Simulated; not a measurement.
In the unnamed program at the PBEsol level (PAW), Mo in the bcc (W type) structure (Im-3m) relaxes to a = 3.129 Å.

Electronic character: metallic (no gap).

Measured, for comparison: a (Å) 3.141 [static lattice; 0 K; as given in Daniel Mejia-Rodriguez, S. B. Trickey, Physical review. B. (2018), arXiv:1807.09216] against 3.129. The calculation is for a static lattice.

The cell was relaxed with PBEsol under the symmetry of its start. No spin polarisation was allowed. Spin–orbit coupling is left out wherever it is not named.

Potentials: the earlier of the program's two PAW sets. The files were generated under PBE; for other functionals the program regenerates the frozen cores, and for LDA and PBEsol the local potential too.
